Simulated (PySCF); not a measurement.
**Working out the ionisation energy of Al**

Al [Ne] 3s2 3p1 (2P) → Al⁺ [Ne] 3s2 (1S). All numbers are calculated (PySCF 2.14, the non-relativistic Hamiltonian (point nucleus), in def2-TZVPPD). Frozen: [Ne]. Energies in hartree (1 hartree = 27.21139 eV):

```csv
part,Al (lower),Al⁺ (upper)
UHF,-241.874447,-241.668826
CCSD correlation,-0.050876,-0.039540
(T),-0.001153,0.000000
```

Q: What does Hartree-Fock give?

A: (-241.668826) − (-241.874447) = 0.205621 hartree = 5.595 eV.

Q: What do CCSD and CCSD(T) give?

A: The CCSD correlation energies differ by 0.011336 hartree = 0.308 eV and the triples by 0.001153 hartree = 0.031 eV, so CCSD gives 5.903 eV and CCSD(T) 5.934 eV.

Measured between the centres of the two terms (NIST): 5.977 eV, so CCSD(T) (valence) is off by -0.043 eV.

What remains against the reference includes basis incompleteness, the frozen core and higher excitations.
